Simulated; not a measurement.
Mg2Ge (anti-fluorite, Fm-3m), PBE (plane waves, PAW), all energies at zero smearing, with the estimated change up to a 700 eV cutoff added, with one set of potentials and settings (totals compare only within such a set). Cell of 3 atoms (2 Mg, 1 Ge): -8143.413 eV.

| element | reference phase | E (eV/atom) |
|---|---|---|
| Mg | P6_3/mmc, 2 atoms in the cell | -1923.8026 |
| Ge | Fd-3m, 2 atoms in the cell | -4294.9847 |

Formation energy per atom, worked out: (-8143.413 − 2×(-1923.8026) − 1×(-4294.9847))/3 = -0.274 eV/atom (-26 kJ per mol of atoms), at 0 K, without zero-point energy or fitted corrections.

Measured, for comparison: ΔH_f (eV/atom) -0.40 [room temperature; 298 K; as given in Amanda Wang, Ryan Kingsbury, Matthew McDermott et al., Scientific Reports (2021), doi:10.1038/s41598-021-94550-5] against -0.27. The calculation is for a static lattice.

The cell was relaxed with PBE under the symmetry of its start. The references are the lowest solids computed at this level, not always the standard phases.

Potentials: the later of the program's two PAW sets.
